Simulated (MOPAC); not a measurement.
Input file for MOPAC: PM3 on H2O (SMILES O).

```
PM3 1SCF PRECISE CHARGE=0 THREADS=1
H2O

O      0.26953582 1    -0.36821285 1     3.41192598 1
H      0.10934070 1    -0.09215808 1     2.49523594 1
H     -0.12613021 1     0.31725823 1     3.95809534 1
```

The log:

```
*******************************************************************************
 **                                                                           **
 **                              MOPAC v23.2.5                                **
 **                                                                           **
 *******************************************************************************
 ** MOPAC's Digital Object Identifier: https://doi.org/10.5281/zenodo.6511958 **
 **                                                                           **
 ** Please cite the open-source release paper for use of this MOPAC version:  **
 ** J. E. Moussa and J. J. P. Stewart (2026)                                  **
 ** MOPAC: An open-source semiempirical molecular orbital program             **
 ** J. Open Source Softw., 11(119), 8025, https://doi.org/10.21105/joss.08025 **
 *******************************************************************************

                              PM3 CALCULATION RESULTS

 *******************************************************************************
 *  PM3        - The PM3 Hamiltonian to be used
 *
 *
 *
 *                 CHARGE ON SYSTEM = 0
 *
 *
 *
 *  PRECISE    - TIGHTER CRITERIA TO BE USED
 *  1SCF       - DO 1 SCF AND THEN STOP
 *  THREADS=1  - MULTI-THREADING NOT USED
 *  T=         - A TIME OF 172800.0 SECONDS REQUESTED
 *  DUMP=N     - RESTART FILE WRITTEN EVERY 7200.0 SECONDS REQUESTED
 *******************************************************************************
PM3 1SCF PRECISE CHARGE=0 THREADS=1
 H2O

   ATOM   CHEMICAL          X               Y               Z
  NUMBER   SYMBOL      (ANGSTROMS)     (ANGSTROMS)     (ANGSTROMS)

     1       O          0.26953582  *  -0.36821285  *   3.41192598  *
     2       H          0.10934070  *  -0.09215808  *   2.49523594  *
     3       H         -0.12613021  *   0.31725823  *   3.95809534  *



          CARTESIAN COORDINATES

    NO.       ATOM           X           Y           Z

     1         O          0.2695     -0.3682      3.4119
     2         H          0.1093     -0.0922      2.4952
     3         H         -0.1261      0.3173      3.9581

  H: (PM3): J. J. P. STEWART, J. COMP. CHEM. 10, 209 (1989).
  O: (PM3): J. J. P. STEWART, J. COMP. CHEM. 10, 209 (1989).

           Empirical Formula: H2 O  =     3 atoms



      MOLECULAR POINT GROUP   :   C2v


      RHF CALCULATION, NO. OF DOUBLY OCCUPIED LEVELS = 4


 -------------------------------------------------------------------------------
 PM3 1SCF PRECISE CHARGE=0 THREADS=1
 H2O



     1SCF WAS SPECIFIED, SO BFGS WAS NOT USED
     SCF FIELD WAS ACHIEVED


                              PM3 CALCULATION
                                                       MOPAC v23.2.5 Linux




          FINAL HEAT OF FORMATION =        -53.09227 KCAL/MOL =    -222.13806 KJ/MOL


          COSMO AREA              =         42.41 SQUARE ANGSTROMS
          COSMO VOLUME            =         25.19 CUBIC ANGSTROMS

          IONIZATION POTENTIAL    =         12.320194 EV
          HOMO LUMO ENERGIES (EV) =        -12.320  3.979
          NO. OF FILLED LEVELS    =          4
          MOLECULAR WEIGHT        =         18.0152         POINT GROUP:  C2v

          MOLECULAR DIMENSIONS (Angstroms)

            Atom       Atom       Distance
            H     3    H     2     1.53721
            H     2    O     1     0.58538
            O     1    H     3     0.00000


          SCF CALCULATIONS        =          1





   ATOM   CHEMICAL          X               Y               Z
  NUMBER   SYMBOL      (ANGSTROMS)     (ANGSTROMS)     (ANGSTROMS)

     1       O          0.26953582  *  -0.36821285  *   3.41192598  *
     2       H          0.10934070  *  -0.09215808  *   2.49523594  *
     3       H         -0.12613021  *   0.31725823  *   3.95809534  *

                             CARTESIAN COORDINATES

   1    O        0.269535820    -0.368212850     3.411925980
   2    H        0.109340700    -0.092158080     2.495235940
   3    H       -0.126130210     0.317258230     3.958095340


           Empirical Formula: H2 O  =     3 atoms



      MOLECULAR POINT GROUP   :   C2v


                  EIGENVALUES
 -36.55833 -17.38580 -14.62312 -12.32019   3.97888   5.14640


              NET ATOMIC CHARGES AND DIPOLE CONTRIBUTIONS

  ATOM NO.   TYPE          CHARGE      No. of ELECS.   s-Pop       p-Pop
    1          O          -0.353015        6.3530     1.77446     4.57855
    2          H           0.176485        0.8235     0.82351
    3          H           0.176530        0.8235     0.82347
 DIPOLE           X         Y         Z       TOTAL
 POINT-CHG.    -0.471     0.815    -0.314     0.993
 HYBRID        -0.366     0.633    -0.235     0.768
 SUM           -0.837     1.449    -0.549     1.761


          ATOMIC ORBITAL ELECTRON POPULATIONS

     Atom    s        px        py        pz
    1  O   1.77446   1.84337   1.53074   1.20444
    2  H   0.82351
    3  H   0.82347

 **********************
 *                    *
 * JOB ENDED NORMALLY *
 *                    *
 **********************




 == MOPAC DONE ==
```

The run finished.

Cost: very roughly 0.020 core-seconds.
